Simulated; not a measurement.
**Polymorphs of Ba₂S₃**

All numbers below come from DFT PBE, scalar-relativistic, plane waves, PAW. All cells share a 420 eV cutoff and Γ-centred k meshes spaced at most 0.3 Å⁻¹ (0.19 for metals, 2π included).

Temperature and zero-point effects are left out. Only the structures computed here compete, so a lower one can exist. The k mesh leaves about 4 meV/atom of noise in metals. No run is spin-polarised.

| # | started from | space group | atoms | V (Å³/atom) | ΔE (meV/atom) | gap on mesh (eV) |
| --- | --- | --- | --- | --- | --- | --- |
| 1 | database cell | I4_1md (No. 109) | 10 | 29.5 | 0 | 1.56 |
| 2 | tetradymite type, changed | R-3m (No. 166) | 5 | 28.7 | 199 | 0.00 |
| 3 | sites of a reported Ga3Ni2 cell | P-3m1 (No. 164) | 5 | 32.3 | 395 | 0.00 |
| 4 | corundum type | R-3c (No. 167) | 10 | 36.3 | 477 | 0.00 |

The lowest structure: Space group I4_1md (No. 109), tetragonal, a = 6.060 Å, c = 16.068 Å. Around Ba on Wyckoff site a (2 atoms of the primitive cell) lie 9 S at 3.11–3.36 Å (next Ba at 3.92 Å); Ba on Wyckoff site a (2 atoms of the primitive cell) is coordinated by 5 S at 3.14–3.21 Å; around S on Wyckoff site b (4 atoms of the primitive cell) lie 1 S at 2.12 Å; around S on Wyckoff site a (2 atoms of the primitive cell) lie 6 Ba at 3.11–3.30 Å and 8 S at 3.95–4.00 Å. Its energy against the elements is -1.667 eV/atom. Formation energies are uncorrected and refer to the lowest elemental structures computed at the same level.

```cif
data_structure
_symmetry_space_group_name_H-M 'I4_1md'
_symmetry_Int_Tables_number 109
_cell_length_a 6.0603
_cell_length_b 6.0603
_cell_length_c 16.0681
_cell_angle_alpha 90.000
_cell_angle_beta 90.000
_cell_angle_gamma 90.000
_cell_volume 590.14
loop_
_atom_site_label
_atom_site_type_symbol
_atom_site_symmetry_multiplicity
_atom_site_Wyckoff_symbol
_atom_site_fract_x
_atom_site_fract_y
_atom_site_fract_z
_atom_site_occupancy
Ba1 Ba 4 a 0.00000 0.00000 0.20440 1
Ba2 Ba 4 a 0.00000 0.00000 0.79973 1
S1 S 8 b 0.32550 0.50000 0.89201 1
S2 S 4 a 0.00000 0.50000 0.24904 1
```

The second: Space group R-3m (No. 166), trigonal, a = 4.575 Å, c = 23.748 Å. Around Ba lie 9 S at 3.23–3.39 Å; S on Wyckoff site a (1 atom of the primitive cell) is coordinated by 6 Ba at 3.23 Å; around S on Wyckoff site c (2 atoms of the primitive cell) lie 3 S at 2.64 Å.

Time and hardware: 8 of the runs behind this took 3.5 s to 5.2 min of wall time each (median 55 s), on 1 to 10 threads of various AMD EPYC, Arm Neoverse and Intel Xeon processors (where recorded). Launch command of the longest: `dft run input.yaml --threads 1 --pin off --max-ram 2560MiB --backend cpu --events-out ev --progress --plain --runs-dir out`. Some hosts were shared, so the times are rough. The program was a development build.
